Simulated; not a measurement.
# H₂O₂ (triplet): from Hartree-Fock to the top rungs at distance O1–H3 along a hydrogen transfer = 1.040 Å, cc-pVDZ, part 2 of 2

Gaussian basis; cc-pVDZ, core rule «outside noble gas», up to 2 orbitals frozen. The steps go on from the part before.

## Step 12: CASSCF and NEVPT4(SD), 14 electrons in 10 orbitals

Contents of in.yaml:

```yaml
crystal:
  periodic: [false, false, false]
  atoms:
    - {symbol: O, position_ang: [-1.072820, -0.027457, 0.000000]}
    - {symbol: H, position_ang: [-1.322130, 0.899119, 0.000000]}
    - {symbol: H, position_ang: [-0.032820, -0.027457, 0.000000]}
    - {symbol: O, position_ang: [1.158180, -0.027457, 0.000000]}
basis:
  gaussian: {orbitals: cc-pVDZ}
magnetization: {spin_polarized: false, initial_magnetization: 2}
correlation: {method: fic_nevpt4_sd, electrons: outside_noble_gas, active_space: {window: {electrons: 14, orbitals: 10}, shells: [{species: H, l: s, shell: 1}, {species: O, l: s, shell: 2}, {species: O, l: p, shell: 2}]}}
```

Command:

```console
$ dft run in.yaml --threads 1 --pin off --events-out ev --progress --plain --max-ram 2393MiB
```

Log (excerpt; [...] marks lines left out):

```text
Functional definition: HF
  name "HF"
  cite "Fock, Z. Phys. 61, 126 (1930) doi:10.1007/BF01340294"
  parent pbe
[...]
614 factors; integrals over basis functions are off by at most 2.0e-7 eV
[...]
mean field -4102.11278117 eV, -150.7498641961 hartree, gradient 2.6e-6 eV, S^2 2.000000; 16 other end points of the search recorded, 0 dependent functions left out
reference -4102.11278117 eV, -150.7498641961 hartree; 10, 8 occupied and 28, 30 virtual orbitals, 614 factors
state -4103.89579940 eV, -150.8153889074 hartree
state -4103.89579940 eV, -150.8153889074 hartree; corrected -4111.98378929 eV, -151.1126170537 hartree
Total energy: -4111.98378929 eV, -151.1126170537 hartree
Checks for a lower state left out: starts, orbital_swaps
```

Wall time 6 s (1 thread of Arm Neoverse V1, shared host); peak memory 0.54 GiB.

From the report: 7,168 determinants; active occupations 2.00, 2.00, 2.00, 2.00, 1.98, 1.97, 1.00, 1.00, 0.03, 0.02.

## Step 13: CASSCF and NEVPT2, 14 electrons in 10 orbitals

Contents of in.yaml:

```yaml
crystal:
  periodic: [false, false, false]
  atoms:
    - {symbol: O, position_ang: [-1.072820, -0.027457, 0.000000]}
    - {symbol: H, position_ang: [-1.322130, 0.899119, 0.000000]}
    - {symbol: H, position_ang: [-0.032820, -0.027457, 0.000000]}
    - {symbol: O, position_ang: [1.158180, -0.027457, 0.000000]}
basis:
  gaussian: {orbitals: cc-pVDZ}
magnetization: {spin_polarized: false, initial_magnetization: 2}
correlation: {method: sc_nevpt2, electrons: outside_noble_gas, active_space: {window: {electrons: 14, orbitals: 10}, shells: [{species: H, l: s, shell: 1}, {species: O, l: s, shell: 2}, {species: O, l: p, shell: 2}]}}
```

The command is unchanged.

Log (excerpt; [...] marks lines left out):

```text
Functional definition: HF
  name "HF"
  cite "Fock, Z. Phys. 61, 126 (1930) doi:10.1007/BF01340294"
  parent pbe
[...]
614 factors; integrals over basis functions are off by at most 2.0e-7 eV
[...]
mean field -4102.11278117 eV, -150.7498641961 hartree, gradient 2.6e-6 eV, S^2 2.000000; 16 other end points of the search recorded, 0 dependent functions left out
reference -4102.11278117 eV, -150.7498641961 hartree; 10, 8 occupied and 28, 30 virtual orbitals, 614 factors
state -4103.89579940 eV, -150.8153889074 hartree
state -4103.89579940 eV, -150.8153889074 hartree; corrected -4110.81188604 eV, -151.0695504034 hartree
Total energy: -4110.81188604 eV, -151.0695504034 hartree
Checks for a lower state left out: starts, orbital_swaps
```

It took 4.2 s on 1 thread of Arm Neoverse V1, shared host.

From the report: 7,168 determinants; active occupations 2.00, 2.00, 2.00, 2.00, 1.98, 1.97, 1.00, 1.00, 0.03, 0.02.

## Step 14: Natural occupations

Natural occupations of the CASSCF valence state about the gap (report; correlated orbitals 4 to 10): 1.997, 1.977, 1.970, 1.004, 1.002, 0.030, 0.024. The count of effectively unpaired electrons, Σ n²(2 − n)², is 2.01; a single determinant of this spin has 2.

## Step 15: Misses and costs

The yardstick is UCCSDT(Q), where the cluster series has nearly closed. Rows without a time come out of other runs: HF, MP2 and CCSD of CCSD(T), CCSDT of CCSDT(Q), CASSCF and MRCISD of the multireference runs.

Differences are taken before rounding.

| method | energy from the lowest RHF (kJ/mol) | from UCCSDT(Q) (kJ/mol) | time |
| --- | --- | --- | --- |
| RHF | 0.0 | +964.4 |  |
| UHF | -29.9 | +934.5 |  |
| RMP2 | -873.3 | +91.1 |  |
| UMP2 | -876.0 | +88.4 |  |
| CISD | -874.3 | +90.1 | 5.5 s |
| RCCSD | -943.7 | +20.7 |  |
| UCCSD | -944.6 | +19.8 |  |
| RCCSD(T) | -960.5 | +3.9 | 6 s |
| UCCSD(T) | -960.6 | +3.8 | 8 s |
| BCCD(T) | -960.4 | +4.0 | 7 s |
| RCCSDT | -962.1 | +2.3 |  |
| UCCSDT | -962.3 | +2.1 |  |
| RCCSDT(Q) | -964.1 | +0.3 | 51 s |
| UCCSDT(Q) | -964.4 | 0 | 47 s |
| CASSCF pair | -73.4 | +891.0 |  |
| NEVPT2 pair | -882.7 | +81.8 | 2.4 s |
| MRCISD pair | -888.0 | +76.4 |  |
| MRCISD+Q pair | -950.9 | +13.5 | 2.9 s |
| CASSCF valence | -172.0 | +792.4 |  |
| NEVPT2 valence | -839.3 | +125.1 | 4.2 s |
| NEVPT4(SD) valence | -952.4 | +12.0 | 6 s |
| MRCISD valence | -907.9 | +56.5 |  |
| MRCISD+Q valence | -957.1 | +7.3 | 7 s |

Among the levels timed on like hardware and quicker than the yardstick, those that no quicker one beats, quickest first: NEVPT2 pair (2.4 s, +81.8 kJ/mol); MRCISD+Q pair (2.9 s, +13.5 kJ/mol); RCCSD(T) (6 s, +3.9 kJ/mol); UCCSD(T) (8 s, +3.8 kJ/mol).

## Step 16: Results

The summary covers parts 1 to 2.

```
                         quantity                                                   value
   UCCSDT(Q) below the RHF energy                                              -9.9954 eV
              RMP2 from UCCSDT(Q)                                            +91.1 kJ/mol
              UMP2 from UCCSDT(Q)                                            +88.4 kJ/mol
             RCCSD from UCCSDT(Q)                                            +20.7 kJ/mol
          RCCSD(T) from UCCSDT(Q)                                             +3.9 kJ/mol
          UCCSD(T) from UCCSDT(Q)                                             +3.8 kJ/mol
         RCCSDT(Q) from UCCSDT(Q)                                             +0.3 kJ/mol
       NEVPT2 pair from UCCSDT(Q)                                            +81.8 kJ/mol
     MRCISD+Q pair from UCCSDT(Q)                                            +13.5 kJ/mol
    NEVPT2 valence from UCCSDT(Q)                                           +125.1 kJ/mol
levels within 1 kcal/mol (43 meV)  RCCSD(T), UCCSD(T), BCCD(T), RCCSDT, UCCSDT, RCCSDT(Q)
                    T1 diagnostic                                                   0.038
   effectively unpaired electrons                                                    2.01
```

RCCSD(T) lands +3.9 kJ/mol from the yardstick (0.4 % of the correlation energy). One determinant dominates. Of the multireference levels listed MRCISD+Q valence comes nearest in total energy (+7.3 kJ/mol), which doesn't show that its space is the better one. These misses are within one basis, not against nature; the frozen cores of restricted and unrestricted runs differ, which can shift their rows.

UCCSD(T) reaches 3.8 kJ/mol from the reference in 8 s, where UCCSDT(Q) took 47 s; the quickest level in the cost chart, NEVPT2 pair, takes 2.4 s and misses by 81.8 kJ/mol.
